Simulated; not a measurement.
# BHCl2 (triplet): one geometry, many settings

Aim: run BHCl2 (triplet) at one geometry under a spread of methods and options, and see what each costs and gives.

Program: an electronic-structure code, Gaussian basis. Level of theory: the settings change from run to run. These are calculated values, not measurements.

22 further runs of the same task are left out: 11 that didn't finish, 11 set aside as unsound or not needed.

## Step 1: The geometry

The geometry is a PBE0/def2-TZVP stationary point (not a proven minimum).

4 atoms, charge 0, spin multiplicity 3.

Atoms are counted from 1 here; the program's logs count them from 0.

Bond lengths: Cl1–B2 1.737 Å, B2–Cl3 1.737 Å, B2–H4 1.274 Å. Angles: Cl1–B2–Cl3 145.6°, Cl1–B2–H4 107.2°, Cl3–B2–H4 107.2°.

As a file:

```
atom   x (Å)    y (Å)    z (Å)
 Cl1  0.0000  -0.0888   1.6590
  B2  0.0000   0.4243   0.0000
 Cl3  0.0000  -0.0888  -1.6590
  H4  0.0000   1.6986   0.0000
```

## Step 2: BCCD(T) on ROHF/6-31G*

Contents of in.yaml:

```yaml
crystal:
  periodic: [false, false, false]
  atoms:
    - {symbol: Cl, position_ang: [0.000000, -0.088841, 1.659008]}
    - {symbol: B, position_ang: [0.000000, 0.424315, 0.000000]}
    - {symbol: Cl, position_ang: [0.000000, -0.088841, -1.659008]}
    - {symbol: H, position_ang: [0.000000, 1.698628, 0.000000]}
basis:
  gaussian: {orbitals: "6-31G*"}
magnetization: {spin_polarized: false, initial_magnetization: 2}
correlation: {method: bccd_t, electrons: outside_noble_gas}
```

The run is started by

```console
$ dft run in.yaml --threads 1 --pin off --events-out ev --progress --plain --max-ram 2393MiB
```

The program printed, cut to the lines that bear on the results:

```text
Functional definition: HF
  name "HF"
  cite "Fock, Z. Phys. 61, 126 (1930) doi:10.1007/BF01340294"
  parent pbe
[...]
503 factors; integrals over basis functions are off by at most 8.5e-4 eV
[...]
mean field -25690.06449341 eV, -944.0924567815 hartree, gradient 2.2e-6 eV, S^2 2.000000; 3 other end points of the search recorded, 0 dependent functions left out
[...]
determinant -25690.06449341 eV, -944.0924567815 hartree, with singles and doubles -25700.27753555 eV, -944.4677791578 hartree
determinant -25688.03244429 eV, -944.0177803541 hartree, with singles and doubles -25698.51661155 eV, -944.4030663942 hartree
determinant -25687.81609836 eV, -944.0098297876 hartree, with singles and doubles -25698.38150172 eV, -944.3981011995 hartree
determinant -25687.19299351 eV, -943.9869311066 hartree, with singles and doubles -25697.72295814 eV, -944.3739001695 hartree
11 core orbitals not correlated: weight in the atoms' cores, before any rotation towards them, 1.000 or more for the frozen orbitals, at most 0.000 for the correlated occupied ones
reference -25690.06449341 eV, -944.0924567815 hartree; 10, 8 occupied and 34, 36 virtual orbitals, 503 factors
second order -9.18817602 eV of doubles, -0.09663114 eV of singles
cycle   1  -10.20630030 eV  change    6.7e-3 eV  update   2.1e-2
[...]
cycle   9  -10.20015250 eV  change    5.6e-6 eV  update   1.8e-5
perturbative correction -0.34337622 eV, -0.0126188432 hartree
Total energy: -25700.60802213 eV, -944.4799243154 hartree
```

Run time: 4.2 s. Hardware: 1 thread of Arm Neoverse V2, shared host.

From the report: correlation -10.5435 eV; largest double amplitude 0.04.

## Step 3: BCCD(T) on UHF/cc-pVDZ

in.yaml: that of step 2 with these lines changed.

```diff
@@ -8,4 +8,4 @@
 basis:
-  gaussian: {orbitals: "6-31G*"}
-magnetization: {spin_polarized: false, initial_magnetization: 2}
+  gaussian: {orbitals: cc-pVDZ}
+magnetization: {spin_polarized: true, initial_magnetization: 2}
 correlation: {method: bccd_t, electrons: outside_noble_gas}
```

Same command.

The program printed, cut to the lines that bear on the results:

```text
Functional definition: HF
  name "HF"
  cite "Fock, Z. Phys. 61, 126 (1930) doi:10.1007/BF01340294"
  parent pbe
[...]
563 factors; integrals over basis functions are off by at most 1.3e-3 eV
[...]
mean field -25691.54013008 eV, -944.1466854290 hartree, gradient 2.7e-6 eV, S^2 2.020580; 3 other end points of the search recorded, 0 dependent functions left out
determinant -25691.54013008 eV, -944.1466854290 hartree, with singles and doubles -25701.98325641 eV, -944.5304632432 hartree
determinant -25689.54252381 eV, -944.0732747526 hartree, with singles and doubles -25700.26072247 eV, -944.4671612886 hartree
determinant -25689.36959481 eV, -944.0669197290 hartree, with singles and doubles -25700.10626219 eV, -944.4614849777 hartree
determinant -25688.65346205 eV, -944.0406023357 hartree, with singles and doubles -25699.42170979 eV, -944.4363281409 hartree
11 core orbitals not correlated: weight in the atoms' cores, before any rotation towards them, 1.000 or more for the frozen orbitals, at most 0.000 for the correlated occupied ones
reference -25691.54013008 eV, -944.1466854290 hartree; 10, 8 occupied and 34, 36 virtual orbitals, 563 factors
second order -9.51752979 eV of doubles, -0.00000000 eV of singles
cycle   1  -10.43105528 eV  change    1.2e-2 eV  update   1.9e-2
[...]
cycle   9  -10.42872000 eV  change    5.4e-6 eV  update   1.5e-5
perturbative correction -0.33204122 eV, -0.0122022899 hartree
Total energy: -25702.30089130 eV, -944.5421361101 hartree
```

Wall time 4.5 s (1 thread of Arm Neoverse V2, shared host).

From the report: ⟨S²⟩ of the determinant 2.021 (pure triplet: 2.00); correlation -10.7608 eV; largest double amplitude 0.04.

## Step 4: BCCD(T) on ROHF/cc-pVDZ

in.yaml: that of step 3 with these lines changed.

```diff
@@ -9,3 +9,4 @@
   gaussian: {orbitals: cc-pVDZ}
-magnetization: {spin_polarized: true, initial_magnetization: 2}
-correlation: {method: bccd_t, electrons: outside_noble_gas}
+magnetization: {spin_polarized: false, initial_magnetization: 2}
+correlation: {method: bccd_t, electrons: valence, diis_vectors: 4}
+scf: {lower_state_search: off}
```

Same command.

The program printed, cut to the lines that bear on the results:

```text
Functional definition: HF
  name "HF"
  cite "Fock, Z. Phys. 61, 126 (1930) doi:10.1007/BF01340294"
  parent pbe
[...]
563 factors; integrals over basis functions are off by at most 1.3e-3 eV
[...]
mean field -25691.37151277 eV, -944.1404888573 hartree, gradient 2.3e-6 eV, S^2 2.000000; 0 other end points of the search recorded, 0 dependent functions left out
11 core orbitals not correlated: weight in the atoms' cores, before any rotation towards them, 1.000 or more for the frozen orbitals, at most 0.000 for the correlated occupied ones
reference -25691.37151277 eV, -944.1404888573 hartree; 10, 8 occupied and 34, 36 virtual orbitals, 563 factors
second order -9.58087619 eV of doubles, -0.09678841 eV of singles
cycle   1  -10.25882273 eV  change   -5.8e-1 eV  update   9.1e-2
[...]
cycle  12  -10.59670518 eV  change    1.1e-5 eV  update   1.5e-5
perturbative correction -0.33207396 eV, -0.0122034930 hartree
Total energy: -25702.30029191 eV, -944.5421140829 hartree
Checks for a lower state left out: stability, starts, cluster_reference, orbital_swaps, neighbouring_geometries, increment
```

Wall time 1.6 s (1 thread of Arm Neoverse V2, shared host).

From the report: correlation -10.9288 eV; largest double amplitude 0.04.

## Step 5: CCSD on UHF/cc-pVDZ

in.yaml: that of step 4 with these lines changed.

```diff
@@ -9,4 +9,4 @@
   gaussian: {orbitals: cc-pVDZ}
-magnetization: {spin_polarized: false, initial_magnetization: 2}
-correlation: {method: bccd_t, electrons: valence, diis_vectors: 4}
-scf: {lower_state_search: off}
+magnetization: {spin_polarized: true, initial_magnetization: 2}
+correlation: {method: ccsd, electrons: valence}
+accuracy: high
```

Launched as before.

The program printed, cut to the lines that bear on the results:

```text
Functional definition: HF
  name "HF"
  cite "Fock, Z. Phys. 61, 126 (1930) doi:10.1007/BF01340294"
  parent pbe
[...]
1193 factors; integrals over basis functions are off by at most 3.7e-9 eV
[...]
mean field -25691.54019805 eV, -944.1466879269 hartree, gradient 4.3e-8 eV, S^2 2.020580; 3 other end points of the search recorded, 0 dependent functions left out
determinant -25691.54019805 eV, -944.1466879269 hartree, with singles and doubles -25701.98333932 eV, -944.5304662900 hartree
determinant -25689.54259446 eV, -944.0732773491 hartree, with singles and doubles -25700.26080528 eV, -944.4671643317 hartree
determinant -25689.36966593 eV, -944.0669223427 hartree, with singles and doubles -25700.10634459 eV, -944.4614880059 hartree
determinant -25688.65353032 eV, -944.0406048445 hartree, with singles and doubles -25699.42179539 eV, -944.4363312869 hartree
11 core orbitals not correlated: weight in the atoms' cores, before any rotation towards them, 1.000 or more for the frozen orbitals, at most 0.000 for the correlated occupied ones
reference -25691.54019805 eV, -944.1466879269 hartree; 10, 8 occupied and 34, 36 virtual orbitals, 1193 factors
second order -9.51755435 eV of doubles, -0.00000000 eV of singles
cycle   1  -10.44388600 eV  change   -7.4e-4 eV  update   1.7e-3
[...]
cycle  18  -10.44479188 eV  change    1.6e-9 eV  update   1.7e-9
Total energy: -25701.98498993 eV, -944.5305269489 hartree
```

Wall time 7.5 s (1 thread of Arm Neoverse V2, shared host).

From the report: ⟨S²⟩ of the determinant 2.021 (pure triplet: 2.00); correlation -10.4448 eV; T1 0.029; largest double amplitude 0.04.

## Step 6: CCSDT(Q)/B on ROHF/STO-3G

in.yaml: that of step 5 with these lines changed.

```diff
@@ -8,5 +8,6 @@
 basis:
-  gaussian: {orbitals: cc-pVDZ}
-magnetization: {spin_polarized: true, initial_magnetization: 2}
-correlation: {method: ccsd, electrons: valence}
+  gaussian: {orbitals: STO-3G}
+magnetization: {spin_polarized: false, initial_magnetization: 2}
+correlation: {method: ccsdt_q_b, electrons: all}
 accuracy: high
+scf: {lower_state_search: off}
```

Launched as before.

The program printed, cut to the lines that bear on the results:

```text
Functional definition: HF
  name "HF"
  cite "Fock, Z. Phys. 61, 126 (1930) doi:10.1007/BF01340294"
  parent pbe
[...]
425 factors; integrals over basis functions are off by at most 2.9e-8 eV
[...]
mean field -25413.98602002 eV, -933.9467600172 hartree, gradient 2.6e-8 eV, S^2 2.000000; 0 other end points of the search recorded, 0 dependent functions left out
reference -25413.98602002 eV, -933.9467600172 hartree; 21, 19 occupied and 3, 5 virtual orbitals, 425 factors
second order -1.26027150 eV of doubles, -0.04981202 eV of singles
cycle   1  -1.56356042 eV  change   -2.5e-1 eV  update   7.4e-2
[...]
cycle  23  -1.88829787 eV  change   -1.5e-9 eV  update   2.0e-9
perturbative correction 0.00203124 eV, 0.0000746466 hartree
Total energy: -25415.87228665 eV, -934.0160790375 hartree
Checks for a lower state left out: stability, starts, cluster_reference, orbital_swaps, neighbouring_geometries, increment
```

It took 13 s on 1 thread of Arm Neoverse V2, shared host; peak memory 0.87 GiB.

From the report: correlation -1.8863 eV; T1 0.016; largest double amplitude 0.07.

## Step 7: MP2 on UHF/6-31G

in.yaml: that of step 6 with these lines changed.

```diff
@@ -8,6 +8,5 @@
 basis:
-  gaussian: {orbitals: STO-3G}
-magnetization: {spin_polarized: false, initial_magnetization: 2}
-correlation: {method: ccsdt_q_b, electrons: all}
-accuracy: high
-scf: {lower_state_search: off}
+  gaussian: {orbitals: 6-31G}
+magnetization: {spin_polarized: true, initial_magnetization: 2}
+correlation: {method: mp2, electrons: all}
+output: {forces: true}
```

Launched as before.

The program printed, cut to the lines that bear on the results:

```text
Functional definition: HF
  name "HF"
  cite "Fock, Z. Phys. 61, 126 (1930) doi:10.1007/BF01340294"
  parent pbe
[...]
438 factors; integrals over basis functions are off by at most 2.9e-4 eV
[...]
mean field -25688.55787605 eV, -944.0370896149 hartree, gradient 1.1e-6 eV, S^2 2.017511; 0 other end points of the search recorded, 0 dependent functions left out
reference -25688.55787605 eV, -944.0370896149 hartree; 21, 19 occupied and 16, 18 virtual orbitals, 438 factors
second order -3.84403758 eV of doubles, -0.00000000 eV of singles
[...]
Total energy: -25692.40191363 eV, -944.1783553905 hartree
Atom 0 at     0.000000    -0.088841     1.659008 Å, force    -0.000000    -0.669955     1.789111 eV/Å
Atom 1 at     0.000000     0.424315     0.000000 Å, force     0.000000     1.096087     0.000000 eV/Å
Atom 2 at     0.000000    -0.088841    -1.659008 Å, force    -0.000000    -0.669955    -1.789111 eV/Å
Atom 3 at     0.000000     1.698628     0.000000 Å, force     0.000000     0.243822     0.000000 eV/Å
Dipole moment:     0.000000     0.164214     0.000000 e Å
```

It took 0.63 s on 1 thread of Arm Neoverse V2, shared host.

From the report: ⟨S²⟩ of the determinant 2.018 (pure triplet: 2.00).

## Step 8: CCSD(T) on ROHF/STO-3G

in.yaml: that of step 7 with these lines changed.

```diff
@@ -8,5 +8,5 @@
 basis:
-  gaussian: {orbitals: 6-31G}
-magnetization: {spin_polarized: true, initial_magnetization: 2}
-correlation: {method: mp2, electrons: all}
-output: {forces: true}
+  gaussian: {orbitals: STO-3G}
+magnetization: {spin_polarized: false, initial_magnetization: 2}
+correlation: {method: ccsd_t, electrons: all, diis_vectors: 1}
+accuracy: high
```

The command is unchanged.

The program printed, cut to the lines that bear on the results:

```text
Functional definition: HF
  name "HF"
  cite "Fock, Z. Phys. 61, 126 (1930) doi:10.1007/BF01340294"
  parent pbe
[...]
425 factors; integrals over basis functions are off by at most 2.9e-8 eV
[...]
mean field -25413.98602002 eV, -933.9467600172 hartree, gradient 2.6e-8 eV, S^2 2.000000; 3 other end points of the search recorded, 0 dependent functions left out
determinant -25413.98602002 eV, -933.9467600172 hartree, with singles and doubles -25415.79713391 eV, -934.0133172250 hartree
determinant -25411.85596774 eV, -933.8684820398 hartree, with singles and doubles -25413.86493917 eV, -933.9423103780 hartree
determinant -25411.71697600 eV, -933.8633741874 hartree, with singles and doubles -25413.78791612 eV, -933.9394798332 hartree
determinant -25411.04739393 eV, -933.8387675004 hartree, with singles and doubles -25413.09983116 eV, -933.9141931774 hartree
reference -25413.98602002 eV, -933.9467600172 hartree; 21, 19 occupied and 3, 5 virtual orbitals, 425 factors
second order -1.26027150 eV of doubles, -0.04981202 eV of singles
cycle   1  -1.81051009 eV  change    6.0e-4 eV  update   7.2e-4
[...]
cycle  22  -1.80973251 eV  change    1.7e-9 eV  update   2.8e-9
perturbative correction -0.06038851 eV, -0.0022192368 hartree
Total energy: -25415.85614104 eV, -934.0154856971 hartree
```

It took 1.4 s on 1 thread of Arm Neoverse V2, shared host.

From the report: correlation -1.8701 eV; T1 0.017; largest double amplitude 0.07.

## Step 9: HF/cc-pVDZ

in.yaml: that of step 8 with these lines changed.

```diff
@@ -8,5 +8,5 @@
 basis:
-  gaussian: {orbitals: STO-3G}
+  gaussian: {orbitals: cc-pVDZ}
 magnetization: {spin_polarized: false, initial_magnetization: 2}
-correlation: {method: ccsd_t, electrons: all, diis_vectors: 1}
-accuracy: high
+hamiltonian: {xc: hf}
+output: {orbitals: {seedname: orbitals}}
```

Launched as before.

The program printed:

```text
Functional definition: HF
  name "HF"
  cite "Fock, Z. Phys. 61, 126 (1930) doi:10.1007/BF01340294"
  parent pbe
  exchange = exact_x
  correlation = 0
563 factors; integrals over basis functions are off by at most 1.3e-3 eV
mean field evaluation 1: about -25690.3453 eV, gradient 1.1e1 eV
mean field evaluation 2: about -25690.4384 eV, gradient 1.1e1 eV
mean field evaluation 4: about -25691.2631 eV, gradient 2.8e0 eV
mean field evaluation 8: about -25691.3546 eV, gradient 8.2e-1 eV
mean field evaluation 16: about -25597.9799 eV, gradient 2.0e2 eV
mean field -25691.37151277 eV, -944.1404888573 hartree, gradient 2.0e-5 eV, S^2 2.000000; 0 other end points of the search recorded, 0 dependent functions left out
reference -25691.37151277 eV, -944.1404888573 hartree; 21, 19 occupied and 34, 36 virtual orbitals, 563 factors
Total energy: -25691.37151277 eV, -944.1404888573 hartree
```

Wall time 0.45 s (1 thread of Arm Neoverse V2, shared host).

## Step 10: CCSD(T) on UHF/def2-mTZVP

in.yaml: that of step 9 with these lines changed.

```diff
@@ -8,5 +8,4 @@
 basis:
-  gaussian: {orbitals: cc-pVDZ}
-magnetization: {spin_polarized: false, initial_magnetization: 2}
-hamiltonian: {xc: hf}
-output: {orbitals: {seedname: orbitals}}
+  gaussian: {orbitals: def2-mTZVP}
+magnetization: {spin_polarized: true, initial_magnetization: 2}
+correlation: {method: ccsd_t, electrons: valence, diis_vectors: 12}
```

The command is unchanged.

The program printed, cut to the lines that bear on the results:

```text
Functional definition: HF
  name "HF"
  cite "Fock, Z. Phys. 61, 126 (1930) doi:10.1007/BF01340294"
  parent pbe
[...]
584 factors; integrals over basis functions are off by at most 1.1e-3 eV
[...]
mean field -25691.70003739 eV, -944.1525619145 hartree, gradient 2.7e-6 eV, S^2 2.021698; 3 other end points of the search recorded, 0 dependent functions left out
determinant -25691.70003739 eV, -944.1525619145 hartree, with singles and doubles -25702.23098690 eV, -944.5395671708 hartree
determinant -25689.83452812 eV, -944.0840057130 hartree, with singles and doubles -25700.50383239 eV, -944.4760954131 hartree
determinant -25689.66545615 eV, -944.0777924327 hartree, with singles and doubles -25700.36071713 eV, -944.4708360243 hartree
determinant -25688.94901158 eV, -944.0514635804 hartree, with singles and doubles -25699.68763441 eV, -944.4461006908 hartree
11 core orbitals not correlated: weight in the atoms' cores, before any rotation towards them, 1.000 or more for the frozen orbitals, at most 0.000 for the correlated occupied ones
reference -25691.70003739 eV, -944.1525619145 hartree; 10, 8 occupied and 45, 47 virtual orbitals, 584 factors
second order -9.68605567 eV of doubles, -0.00000000 eV of singles
cycle   1  -10.53140278 eV  change   -4.5e-4 eV  update   1.6e-3
[...]
cycle   7  -10.53221086 eV  change    7.5e-6 eV  update   9.7e-6
perturbative correction -0.33010272 eV, -0.0121310512 hartree
Total energy: -25702.56235097 eV, -944.5517445757 hartree
```

Run time: 7 s. Hardware: 1 thread of Arm Neoverse V2, shared host.

From the report: ⟨S²⟩ of the determinant 2.022 (pure triplet: 2.00); correlation -10.8623 eV; T1 0.025; largest double amplitude 0.03.

## Step 11: The runs in one table

Where basis and cores are those of an earlier UCCSDT(Q)/cc-pVDZ run (-25702.3571 eV), and the state is the same kind, the miss against it is given.

```
                    level         correlated  functions  energy (eV)  from UCCSDT(Q) (meV)    time
   BCCD(T) on ROHF/6-31G*  outside noble gas         55  -25700.6080                         4.2 s
   BCCD(T) on UHF/cc-pVDZ  outside noble gas         55  -25702.3009                  56.2   4.5 s
  BCCD(T) on ROHF/cc-pVDZ            valence         55  -25702.3003                  56.8   1.6 s
      CCSD on UHF/cc-pVDZ            valence         55  -25701.9850                 372.1   7.5 s
CCSDT(Q)/B on ROHF/STO-3G                all         24  -25415.8723                          13 s
         MP2 on UHF/6-31G                all         37  -25692.4019                        0.63 s
   CCSD(T) on ROHF/STO-3G                all         24  -25415.8561                         1.4 s
               HF/cc-pVDZ                            55  -25691.3715               10985.6  0.45 s
CCSD(T) on UHF/def2-mTZVP            valence         66  -25702.5624                           7 s
```

## Step 12: Outcome

```
quantity                            value
    runs                                9
quickest               HF/cc-pVDZ, 0.45 s
 slowest  CCSDT(Q)/B on ROHF/STO-3G, 13 s
```

Total energies in different bases, with other cores or another treatment of relativity can't be set against each other. CCSDT(Q)/B on ROHF/STO-3G took 28 times as long as HF/cc-pVDZ; the jobs differ in more than the method. Among the correlated runs with a miss given, it spans +56 to +372 meV. Hartree-Fock, CASSCF and CASCI lack dynamic correlation by design.
